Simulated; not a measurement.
Rock-salt CaTe, treated with HSE06-D3(BJ) (PAW).

Run with plane-wave cutoff 460 eV, 8×8×8 k mesh, Fermi–Dirac smearing 0.01 eV, scalar-relativistic PAW data made under PBE.

Equation-of-state points:

```tsv
V (Å³/atom)	E − E_lowest (meV/atom)	P (GPa)
28.813	13.24	2.749
29.571	3.55	1.370
30.329	0.00	0.154
31.298	3.24	-1.194
31.846	8.49	-1.866
```

Q: Estimate the bulk modulus from the pressures at 29.571 and 31.298 Å³/atom, and compare it with a fit to all energies.

A: B = −V dP/dV. Between V = 29.571 and 31.298 Å³/atom, dP/dV = (-1.194 − (1.370))/(31.298 − 29.571) = -1.48 GPa per Å³/atom; at the midpoint 30.434 Å³/atom this gives B ≈ 45.2 GPa. The third-order Birch–Murnaghan fit gives V0 = 30.433 Å³/atom, B0 = 45.0 GPa, B′ = 4.0, which lies within 1 % of that estimate.

Measured, for comparison: bulk modulus 41.8 GPa (temperature not stated, not corrected to a static lattice; as tabulated in Roshan et al. (2021), arXiv:2110.13857); equilibrium volume per atom 31.98 Å³/atom (room temperature, not corrected to a static lattice; as tabulated in Lucero et al. (2012), arXiv:1111.4515). Computed (rounded) less measured: bulk modulus +8 %, equilibrium volume per atom -4.8 %. A static lattice is as a rule a little smaller and stiffer than an uncorrected measurement, which narrows the difference in the bulk modulus and would widen misses of the other sign.

Spin–orbit coupling is not included.

The computed numbers hold no vibrational or temperature effects.
